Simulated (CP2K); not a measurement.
# HF/3-21G run of C5H6 (cyclopentadiene), part 2 of 2

CP2K 2026.2.

### Step 3. The triplet at the same level

The input, job.inp:

```
&FORCE_EVAL
    METHOD QS
    &DFT
        BASIS_SET_FILE_NAME ./3_21g.basis
        POTENTIAL_FILE_NAME POTENTIAL
        CHARGE 0
        MULTIPLICITY 3
        UNRESTRICTED_KOHN_SHAM T
        ! Quickstep
        &QS
            METHOD GAPW
            EPS_DEFAULT 1.0E-10
        &END QS
        ! plane-wave cutoff in Ry
        &MGRID
            CUTOFF 280
            REL_CUTOFF 50
            NGRIDS 4
        &END MGRID
        &POISSON
            PERIODIC NONE
            POISSON_SOLVER MULTIPOLE
        &END POISSON
        &SCF
            SCF_GUESS ATOMIC
            EPS_SCF 1.0E-06
            MAX_SCF 40
            &OT ON
                MINIMIZER DIIS
                PRECONDITIONER FULL_ALL
            &END OT
            &OUTER_SCF
                EPS_SCF 1.0E-06
                MAX_SCF 5
            &END OUTER_SCF
        &END SCF
        &XC
            &XC_FUNCTIONAL NONE
            &END XC_FUNCTIONAL
            &HF
                FRACTION 1
                &SCREENING
                    EPS_SCHWARZ 1.0E-10
                    SCREEN_ON_INITIAL_P F
                &END SCREENING
                &INTERACTION_POTENTIAL
                    POTENTIAL_TYPE COULOMB
                &END INTERACTION_POTENTIAL
                &MEMORY
                    MAX_MEMORY 1050
                &END MEMORY
            &END HF
        &END XC
        &PRINT
            &MOMENTS
                PERIODIC F
                REFERENCE COM
                MAX_MOMENT 1
            &END MOMENTS
            &MO_CUBES
                NLUMO 1
                NHOMO -1
                WRITE_CUBE F
            &END MO_CUBES
            &LOWDIN ON
            &END LOWDIN
            &HIRSHFELD OFF
            &END HIRSHFELD
        &END PRINT
    &END DFT
    ! structure
    &SUBSYS
        &CELL
            ABC [angstrom] 11.1 9.3 11.2
            PERIODIC NONE
        &END CELL
        &COORD
            SCALED T
            C    0.40450901   0.58211828   0.49637946
            C    0.44621171   0.53693548   0.60241518
            C    0.57450000   0.49175269   0.58879018
            C    0.59971622   0.51786022   0.45970089
            C    0.50013964   0.57026882   0.40748661
            H    0.31454505   0.62137634   0.47828125
            H    0.39690541   0.53274194   0.68560268
            H    0.58796847   0.37862366   0.61345089
            H    0.63486937   0.55389247   0.64684375
            H    0.68545495   0.49687097   0.41732589
            H    0.49084234   0.59952688   0.31439732
        &END COORD
        &KIND C
            BASIS_SET 3-21G
            POTENTIAL ALL
            LEBEDEV_GRID 194
            RADIAL_GRID 100
        &END KIND
        &KIND H
            BASIS_SET 3-21G
            POTENTIAL ALL
            LEBEDEV_GRID 194
            RADIAL_GRID 100
        &END KIND
    &END SUBSYS
&END FORCE_EVAL

&GLOBAL
    PROJECT_NAME job
    RUN_TYPE ENERGY
    PRINT_LEVEL MEDIUM
&END GLOBAL
```

Launch:

```console
$ OMP_NUM_THREADS=1 cp2k.psmp -i job.inp -o job.out
```

The log of the run:

```text
CP2K| version string:                                       CP2K version 2026.2
 CP2K| Input file name                                                   job.inp

 GLOBAL| Basis set file name                                       ./3_21g.basis
 GLOBAL| Potential file name                                           POTENTIAL
 GLOBAL| Coordinate file name                                      __STD_INPUT__
 GLOBAL| Method name                                                        CP2K
 GLOBAL| Project name                                                        job
 GLOBAL| Run type                                                         ENERGY
 GLOBAL| FFT library                                                       FFTW3
 GLOBAL| Diagonalization library                                       ScaLAPACK
 GLOBAL| Global print level                                               MEDIUM
 GLOBAL| Total number of message passing processes                             1
 GLOBAL| Number of threads for this process                                    1
 GLOBAL| CPU model name                          Intel(R) Xeon(R) Platinum 8488C

 CELL| Volume [angstrom^3]:                                          1156.176000
 CELL| Vector a [angstrom]:      11.100     0.000     0.000   |a| =    11.100000
 CELL| Vector b [angstrom]:       0.000     9.300     0.000   |b| =     9.300000
 CELL| Vector c [angstrom]:       0.000     0.000    11.200   |c| =    11.200000
 CELL| Angle (b,c), alpha [degree]:                                    90.000000
 CELL| Angle (a,c), beta  [degree]:                                    90.000000
 CELL| Angle (a,b), gamma [degree]:                                    90.000000
 CELL| Numerically orthorhombic:                                             YES
 CELL| Periodicity                                                          NONE

 GENERATE|  Preliminary Number of Bonds generated:                             0
 GENERATE|  Achieved consistency in connectivity generation.

 PW_GRID| Information for grid number                                          1
 PW_GRID| Cutoff [a.u.]                                                     25.4
 PW_GRID| spherical cutoff:                                                   NO
 PW_GRID|   Bounds   1              0      49                Points:          50
 PW_GRID|   Bounds   2              0      49                Points:          50
 PW_GRID|   Bounds   3              0      49                Points:          50
 PW_GRID| Volume element (a.u.^3)  0.6242E-01     Volume (a.u.^3)      7802.2625
 PW_GRID| Grid span                                                    HALFSPACE

 DFT| Spin unrestricted (spin-polarized) Kohn-Sham calculation               UKS
 DFT| Multiplicity                                                             3
 DFT| Number of spin states                                                    2
 DFT| Charge                                                                   0
 DFT| Self-interaction correction (SIC)                                       NO
 DFT| Cutoffs: density                                              1.000000E-10
 DFT|          gradient                                             1.000000E-10
 DFT|          tau                                                  1.000000E-10
 DFT|          cutoff_smoothing_range                               0.000000E+00
 DFT| XC density smoothing                                                  NONE
 DFT| XC derivatives                                                          PW

 FUNCTIONAL| NO EXCHANGE-CORRELATION FUNCTIONAL USED.

[... 197 lines left out ...]
  Step     Update method      Time    Convergence         Total energy    Change
[... 4 lines left out ...]
  Decoupling Energy:                                               0.0003074588
[... 3 lines left out ...]
  Decoupling Energy:                                               0.0000528101
[... 3 lines left out ...]
  Decoupling Energy:                                               0.0000245666
[... 3 lines left out ...]
  Decoupling Energy:                                               0.0000231351
[... 3 lines left out ...]
  Decoupling Energy:                                               0.0000162303
[... 3 lines left out ...]
  Decoupling Energy:                                               0.0000075795
[... 3 lines left out ...]
  Decoupling Energy:                                               0.0000001698
[... 3 lines left out ...]
  Decoupling Energy:                                              -0.0000000530
[... 3 lines left out ...]
  Decoupling Energy:                                              -0.0000004573
[... 3 lines left out ...]
  Decoupling Energy:                                              -0.0000001835
[... 3 lines left out ...]
  Decoupling Energy:                                              -0.0000001616
[... 3 lines left out ...]
  Decoupling Energy:                                              -0.0000001088
[... 3 lines left out ...]
  Decoupling Energy:                                              -0.0000001284
[... 3 lines left out ...]
  Decoupling Energy:                                              -0.0000001176
[... 3 lines left out ...]
  Decoupling Energy:                                              -0.0000001154
[... 3 lines left out ...]
  Decoupling Energy:                                              -0.0000001138
[... 3 lines left out ...]
  Decoupling Energy:                                              -0.0000001125
[... 3 lines left out ...]
  Decoupling Energy:                                              -0.0000001114
[... 3 lines left out ...]
  Decoupling Energy:                                              -0.0000001105
[... 3 lines left out ...]
  Decoupling Energy:                                              -0.0000001097
[... 14 lines left out ...]
  Hartree energy:                                              63.63883392670194
[... 1 line left out ...]
  Hartree-Fock Exchange energy:                               -28.01965464048937
[... 6 lines left out ...]
  outer SCF iter =    1 RMS gradient =   0.30E-03 energy =       -191.6149888142
[... 14 lines left out ...]
  Decoupling Energy:                                              -0.0000001093
[... 3 lines left out ...]
  Decoupling Energy:                                              -0.0000003681
[... 3 lines left out ...]
  Decoupling Energy:                                              -0.0000003691
[... 3 lines left out ...]
  Decoupling Energy:                                              -0.0000003712
[... 3 lines left out ...]
  Decoupling Energy:                                              -0.0000005169
[... 3 lines left out ...]
  Decoupling Energy:                                              -0.0000003895
[... 3 lines left out ...]
  Decoupling Energy:                                              -0.0000005007
[... 3 lines left out ...]
  Decoupling Energy:                                              -0.0000004884
[... 3 lines left out ...]
  Decoupling Energy:                                              -0.0000004456
[... 3 lines left out ...]
  Decoupling Energy:                                              -0.0000004644
[... 3 lines left out ...]
  Decoupling Energy:                                              -0.0000004518
[... 3 lines left out ...]
  Decoupling Energy:                                              -0.0000004413
[... 3 lines left out ...]
  Decoupling Energy:                                              -0.0000004445
[... 3 lines left out ...]
  Decoupling Energy:                                              -0.0000004439
[... 2 lines left out ...]
  *** SCF run converged in    27 steps ***

  Electronic density on regular grids:        -26.3130578739        9.6869421261
  Core density on regular grids:                5.9999999994      -30.0000000006
  Hard and soft densities (Lebedev):          -44.7352044007      -35.0482724266
  Total Rho_soft + Rho1_hard - Rho1_soft      -35.9999898480
  Total charge density (r-space):             -29.9999898486
  Total Rho_soft + Rho0_soft (g-space):         0.0000100840

  Overlap energy of the core charge distribution:               0.00001408396429
  Self energy of the core charge distribution:               -154.02657684847242
  Core Hamiltonian energy:                                    -32.50550058944305
  Hartree energy:                                              63.58246988743299
  Exchange-correlation energy:                                  0.00000000000000
  Hartree-Fock Exchange energy:                               -28.06567469201685

  GAPW| Exc from hard and soft atomic rho1:                     0.00000000000000
  GAPW| local Eh = 1 center integrals:                        -40.60561388193553

  Total energy:                                              -191.62088204047055

  outer SCF iter =    2 RMS gradient =   0.65E-06 energy =       -191.6208820405
  outer SCF loop converged in   2 iterations or   67 steps

  Integrated spin density:                                          2.0000007475
  Integrated absolute spin density:                                 3.1882541771
  Ideal and single determinant S**2 :                    2.000000       2.170398

 !-----------------------------------------------------------------------------!
                     Mulliken Population Analysis

 #  Atom  Element  Kind  Atomic population (alpha,beta) Net charge  Spin moment
       1     C        1         3.576262     2.658011    -0.234272     0.918251
       2     C        1         3.702692     2.506129    -0.208820     1.196563
       3     C        1         3.043966     3.417755    -0.461720    -0.373789
[... 7 lines of this table left out ...]
      11     H        2         0.403200     0.364415     0.232385     0.038785
 # Total charge and spin       19.000000    17.000000    -0.000000     2.000000

 !-----------------------------------------------------------------------------!

 LOWDIN POPULATION ANALYSIS

 #  Atom  Element  Kind  Atomic population (alpha,beta) Net charge  Spin moment
       1     C        1         3.441494     2.663664    -0.105158     0.777830
       2     C        1         3.566622     2.531593    -0.098215     1.035030
       3     C        1         2.995877     3.166538    -0.162415    -0.170661
[... 7 lines of this table left out ...]
      11     H        2         0.460240     0.438159     0.101602     0.022081
 # Total charge and spin       19.000000    17.000000    -0.000000     2.000000

 ELECTRIC/MAGNETIC MOMENTS
  Reference Point [Bohr]             10.61892709      9.47153893     10.84341923
  Charges
    Electronic=    -36.00000000    Core=    36.00000000    Total=    -0.00000000
  Dipoles are based on the traditional operator.
  Dipole moment [Debye]
    X= -0.6948837E-02 Y= -0.1388022E-01 Z=  0.4635810E-01  Total=      0.0488878

  Eigenvalues of the occupied subspace spin            1
 ---------------------------------------------
     -11.17299111    -11.17190899    -11.16528899    -11.16411543
     -11.16252287     -1.18678682     -1.00585566     -0.95861310
      -0.77378524     -0.73596689     -0.70727091     -0.62524997
      -0.57107822     -0.53405854     -0.51011230     -0.50490100
      -0.48253616     -0.39831719     -0.21450871
 Fermi Energy [eV] :   -5.837079

  Eigenvalues of the occupied subspace spin            2
 ---------------------------------------------
     -11.17726045    -11.16906445    -11.15556498    -11.15315251
     -11.14028231     -1.14101781     -0.95361909     -0.92296716
      -0.73413934     -0.70480497     -0.69360184     -0.56342393
      -0.55785133     -0.51850908     -0.50321143     -0.49421567
      -0.38670680
 Fermi Energy [eV] :  -10.522827

  Using OT eigensolver for additional unoccupied orbitals spin            1
  Lowest Eigenvalues of the unoccupied subspace spin            1
 -----------------------------------------------------
 OT| Eigensolver reached convergence in 79 iterations
       0.22686412

  Using OT eigensolver for additional unoccupied orbitals spin            2
  Lowest Eigenvalues of the unoccupied subspace spin            2
 -----------------------------------------------------
 OT| Eigensolver reached convergence in 103 iterations
       0.06101435

 HOMO - LUMO gap [eV] :   12.010365
 HOMO - LUMO gap [eV] :   12.183112

 ENERGY| Total FORCE_EVAL ( QS ) energy [hartree]           -191.620882040470548

 MEMORY| Estimated peak process memory [MiB]                                 704

 -------------------------------------------------------------------------------
 ----                             MULTIGRID INFO                            ----
 -------------------------------------------------------------------------------
 count for grid        1:            697          cutoff [a.u.]          140.00
 count for grid        2:            311          cutoff [a.u.]           46.67
 count for grid        3:            102          cutoff [a.u.]           15.56
 count for grid        4:             12          cutoff [a.u.]            5.19
 total gridlevel count  :           1122

 -------------------------------------------------------------------------------
 -                                                                             -
 -                                T I M I N G                                  -
 -                                                                             -
 -------------------------------------------------------------------------------
 SUBROUTINE                       CALLS  ASD         SELF TIME        TOTAL TIME
                                MAXIMUM       AVERAGE  MAXIMUM  AVERAGE  MAXIMUM
 CP2K                                 1  1.0    0.019    0.019   46.880   46.880
 qs_energies                          1  2.0    0.000    0.000   46.524   46.524
 scf_env_do_scf                       1  3.0    0.000    0.000   45.374   45.374
 scf_env_do_scf_inner_loop           67  4.0    0.006    0.006   43.950   43.950
 fft_wrap_pw1pw2                   1351  9.3    0.025    0.025   29.061   29.061
 qs_ks_update_qs_env                 69  5.0    0.001    0.001   27.064   27.064
 rebuild_ks_matrix                   67  6.0    0.000    0.000   27.058   27.058
 qs_ks_build_kohn_sham_matrix        67  7.0    0.016    0.016   27.058   27.058
 fft_wrap_pw1pw2_140                541 10.1    0.708    0.708   26.946   26.946
 qs_rho_update_rho_low               68  5.0    0.002    0.002   17.581   17.581
 calculate_rho_elec                 136  6.0    0.507    0.507   17.529   17.529
 density_rs2pw                      136  7.0    0.010    0.010   15.496   15.496
 fft3d_s                           1352 11.3   15.022   15.022   15.046   15.046
 sum_up_and_integrate                67  8.0    0.001    0.001   10.070   10.070
 integrate_v_rspace                 134  9.0    0.007    0.007   10.068   10.068
 -------------------------------------------------------------------------------

 -------------------------------------------------------------------------------
```

Wall time 48 s (1 thread of Intel Xeon Platinum 8488C (Sapphire Rapids), shared host); peak memory 0.69 GiB.

### Step 4. What came out

The summary covers parts 1 to 2.

At HF/3-21G:

```
                                        quantity          value
                           singlet: total energy  -191.71721 Eh
                          singlet: dipole moment         0.46 D
                            singlet: HOMO energy       -8.35 eV
                            singlet: LUMO energy        3.74 eV
                          singlet: HOMO–LUMO gap       12.09 eV
                           triplet: total energy  -191.62088 Eh
                          triplet: dipole moment         0.05 D
     triplet: HOMO energy (highest over α and β)       -5.84 eV
      triplet: LUMO energy (lowest over α and β)        1.66 eV
                                   triplet: ⟨S²⟩          2.170
vertical energy of the triplet above the singlet       2.621 eV
```

**Reading.** At this shape the triplet lies 2.62 eV (253 kJ/mol) above the singlet. At HF/3-21G: Experiment gives 0.42 D for the dipole moment (NIST CCCBDB), so the computed value is 0.04 D (9 %) too high. ⟨S²⟩ (triplet) is 2.17 where a pure triplet has 2.00: the reference is spin-contaminated.
